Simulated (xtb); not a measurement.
xtb input (GFN-FF):

```bash
xtb mol.xyz --gfnff --opt tight --chrg 0 --uhf 0
```
mol.xyz:
```
7

C      0.00598162    -0.74638564    -0.79142779
S     -0.00405660     0.00755066     0.86715118
C      0.00148343     0.73249072    -0.80432606
H     -0.90354333    -1.26373096    -1.06830194
H      0.92121449    -1.25810671    -1.05981456
H      0.91360094     1.24501043    -1.08164591
H     -0.91115687     1.23938617    -1.09013329
```

Output:

```
-----------------------------------------------------------
     |                   =====================                   |
     |                           x T B                           |
     |                   =====================                   |
     |                         S. Grimme                         |
     |          Mulliken Center for Theoretical Chemistry        |
     |                    University of Bonn                     |
      -----------------------------------------------------------

   xtb is free software: you can redistribute it and/or modify it under
   the terms of the GNU Lesser General Public License as published by
   the Free Software Foundation, either version 3 of the License, or
   (at your option) any later version.

   xtb is distributed in the hope that it will be useful,
   but WITHOUT ANY WARRANTY; without even the implied warranty of
   MERCHANTABILITY or FITNESS FOR A PARTICULAR PURPOSE.  See the
   GNU Lesser General Public License for more details.

   Cite this work as:
   * C. Bannwarth, E. Caldeweyher, S. Ehlert, A. Hansen, P. Pracht,
     J. Seibert, S. Spicher, S. Grimme, WIREs Comput. Mol. Sci., 2020, 11,
     e01493. DOI: 10.1002/wcms.1493

   for GFN2-xTB:
   * C. Bannwarth, S. Ehlert and S. Grimme., J. Chem. Theory Comput., 2019,
     15, 1652-1671. DOI: 10.1021/acs.jctc.8b01176
   for GFN1-xTB:
   * S. Grimme, C. Bannwarth, P. Shushkov, J. Chem. Theory Comput., 2017,
     13, 1989-2009. DOI: 10.1021/acs.jctc.7b00118
   for GFN0-xTB:
   * P. Pracht, E. Caldeweyher, S. Ehlert, S. Grimme, ChemRxiv, 2019, preprint.
     DOI: 10.26434/chemrxiv.8326202.v1
   for GFN-FF:
   * S. Spicher and S. Grimme, Angew. Chem. Int. Ed., 2020, 59, 15665-15673.
     DOI: 10.1002/anie.202004239

   for ALPB and GBSA implicit solvation:
   * S. Ehlert, M. Stahn, S. Spicher, S. Grimme, J. Chem. Theory Comput.,
     2021, 17, 4250-4261. DOI: 10.1021/acs.jctc.1c00471

   for ddCOSMO and CPCM-X implicit solvation:
   * M. Stahn, S. Ehlert, S. Grimme, J. Phys. Chem. A,
     2023, XX, XXXX-XXXX. DOI: 10.1021/acs.jpca.3c04382

   for DFT-D4:
   * E. Caldeweyher, C. Bannwarth and S. Grimme, J. Chem. Phys., 2017,
     147, 034112. DOI: 10.1063/1.4993215
   * E. Caldeweyher, S. Ehlert, A. Hansen, H. Neugebauer, S. Spicher,
     C. Bannwarth and S. Grimme, J. Chem. Phys., 2019, 150, 154122.
     DOI: 10.1063/1.5090222
   * E. Caldeweyher, J.-M. Mewes, S. Ehlert and S. Grimme, Phys. Chem. Chem. Phys.
     2020, 22, 8499-8512. DOI: 10.1039/D0CP00502A

   for sTDA-xTB:
   * S. Grimme and C. Bannwarth, J. Chem. Phys., 2016, 145, 054103.
     DOI: 10.1063/1.4959605

   in the mass-spec context:
   * V. Asgeirsson, C. Bauer and S. Grimme, Chem. Sci., 2017, 8, 4879.
[...]
 optimization log               ...        0 min,  0.000 sec ( 14.863%)
 hessian update                 ...        0 min,  0.000 sec (  1.225%)
 rational function              ...        0 min,  0.000 sec ( 16.829%)

================
 final structure:
================
7
 xtb: 6.7.1 (edcfbbe)
C            0.00589289447694       -0.75250132228301       -0.76829925227816
S           -0.00385694650231        0.00737845253281        0.82434050650533
C            0.00135740612736        0.73922696972106       -0.78169477893581
H           -0.89828306007753       -1.28179888520444       -1.06900547500132
H            0.91607246544689       -1.27620669420492       -1.06056647803129
H            0.90883187108467        1.26285566224445       -1.08241469791143
H           -0.90649095055602        1.25726048719406       -1.09085819434731

 Bond Distances (Angstroems)
 ---------------------------
C1-S2=1.7647         C1-C3=1.4918         C1-H4=1.0900         C1-H5=1.0900         S2-C1=1.7647         S2-C3=1.7649
C3-C1=1.4918         C3-S2=1.7649         C3-H6=1.0900         C3-H7=1.0900         H4-C1=1.0900         H5-C1=1.0900
H6-C3=1.0900         H7-C3=1.0900
 C  H  Rav=1.0900 sigma=0.0000  Rmin=1.0900  Rmax=1.0900     4
 C  C  Rav=1.4918 sigma=0.0000  Rmin=1.4918  Rmax=1.4918     1
 S  C  Rav=1.7648 sigma=0.0001  Rmin=1.7647  Rmax=1.7649     2

 selected bond angles (degree)
 --------------------
C3-C1-S2= 65.01                H4-C1-S2=116.97                H4-C1-C3=118.72                H5-C1-S2=116.97
H5-C1-C3=118.72                H5-C1-H4=112.67                C3-S2-C1= 50.00                S2-C3-C1= 64.99
H6-C3-C1=118.71                H6-C3-S2=116.92                H7-C3-C1=118.71                H7-C3-S2=116.92
H7-C3-H6=112.76

 selected dihedral angles (degree)
 ---------------------------------
C3-S2-C1-H4=249.04            C3-S2-C1-H5=110.96            S2-C3-C1-H4=108.37            S2-C3-C1-H5=251.63
H6-C3-C1-S2=108.30            H6-C3-C1-H4=216.67            H6-C3-C1-H5=359.94            H7-C3-C1-S2=251.70
H7-C3-C1-H4=  0.06            H7-C3-C1-H5=143.33            H6-C3-S2-C1=249.05            H7-C3-S2-C1=110.95
           -------------------------------------------------
          |                Final Singlepoint                |
           -------------------------------------------------
         :::::::::::::::::::::::::::::::::::::::::::::::::::::
         ::                     SUMMARY                     ::
         :::::::::::::::::::::::::::::::::::::::::::::::::::::
         :: total energy              -1.051032373811 Eh    ::
         :: gradient norm              0.000217271393 Eh/a0 ::
         ::.................................................::
         :: bond energy               -1.117621505023 Eh    ::
         :: angle energy               0.028923032758 Eh    ::
         :: torsion energy             0.004112421547 Eh    ::
         :: repulsion energy           0.039983691912 Eh    ::
         :: electrostat energy        -0.003932762669 Eh    ::
         :: dispersion energy         -0.002494822662 Eh    ::
         :: HB energy                  0.000000000000 Eh    ::
         :: XB energy                  0.000000000000 Eh    ::
         :: bonded atm energy         -0.000002429674 Eh    ::
         :: external energy            0.000000000000 Eh    ::
         :: add. restraining           0.000000000000 Eh    ::
         :: total charge              -0.000000000000 e     ::
         :::::::::::::::::::::::::::::::::::::::::::::::::::::

           -------------------------------------------------
          |                Property Printout                |
           -------------------------------------------------

molecular dipole:
                 x           y           z       tot (Debye)
 q only:        0.002      -0.003      -0.394       1.001
           -------------------------------------------------
          |                Geometry Summary                 |
           -------------------------------------------------

      molecular mass/u    :       60.1180222
   center of mass at/Å    :       -0.0002711       0.0006481       0.0578649
  moments of inertia/u·Å² :        0.2318313E+02   0.4400502E+02   0.6054835E+02
rotational constants/cm⁻¹ :        0.7271508E+00   0.3830843E+00   0.2784160E+00

 * 7 selected distances

     #   Z          #   Z                                           value/Å
     1   6 C        2  16 S                                       1.7646570
     1   6 C        3   6 C                                       1.4917955
     2  16 S        3   6 C                                       1.7649304 (max)
     1   6 C        4   1 H                                       1.0900067
     1   6 C        5   1 H                                       1.0900067 (min)
Note: The following floating-point exceptions are signalling: IEEE_UNDERFLOW_FLAG IEEE_DENORMAL
normal termination of xtb
     3   6 C        6   1 H                                       1.0900136
     3   6 C        7   1 H                                       1.0900136

 * 3 distinct bonds (by element types)

   Z      Z             #   av. dist./Å        max./Å        min./Å
   1 H    6 C           4     1.0900101     1.0900136     1.0900067
   6 C    6 C           1     1.4917955     1.4917955     1.4917955
   6 C   16 S           2     1.7647937     1.7649304     1.7646570

optimized geometry written to: xtbopt.xyz

           -------------------------------------------------
          | TOTAL ENERGY               -1.051032373811 Eh   |
          | GRADIENT NORM               0.000217271393 Eh/α |
           -------------------------------------------------
########################################################################
[WARNING] Runtime exception occurred
-1- gfnff_setup: Could not read topology file.
########################################################################

------------------------------------------------------------------------
------------------------------------------------------------------------
 total:
 SCF:
 ANC optimizer:
```
